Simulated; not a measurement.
Results of B3LYP (VWN-RPA form) (PAW) for rock-salt SrSe.

Run with plane-wave cutoff 460 eV, 8×8×8 k mesh, Fermi–Dirac smearing 0.01 eV, scalar-relativistic PAW data made under PBE.

Energies at three volumes about the minimum:

```csv
V (Å³/atom),E − E_lowest (meV/atom)
31.185,2.48
31.775,0.00
32.785,2.28
```

Q: Fit a parabola by hand: where is the minimum, what lattice constant follows, and what is the bulk modulus?

A: Slopes: (0.00 − 2.48)/(31.775 − 31.185) = -4.203 and (2.28 − 0.00)/(32.785 − 31.775) = 2.257 meV/Å³. Curvature E″ = 2 × (2.257 − (-4.203))/(32.785 − 31.185) = 8.075 meV/Å⁶. From the middle of the first interval, the slope vanishes at V0 = 31.4800 − (-4.203)/8.075 = 32.000 Å³/atom. B = V0 E″ = 32.000 × 8.075 meV/Å³ × 0.1602 GPa per meV/Å³ = 41.4 GPa. With 8 atoms in the cube, a = (8 × 32.000)^(1/3) = 6.350 Å. The full Birch–Murnaghan fit to all volumes gives V0 = 31.983 Å³/atom and B0 = 40.9 GPa.

Measured, for comparison: lattice constant a 6.234 Å (room temperature, no zero-point or thermal correction; as tabulated in Lucero et al. (2012), arXiv:1111.4515).
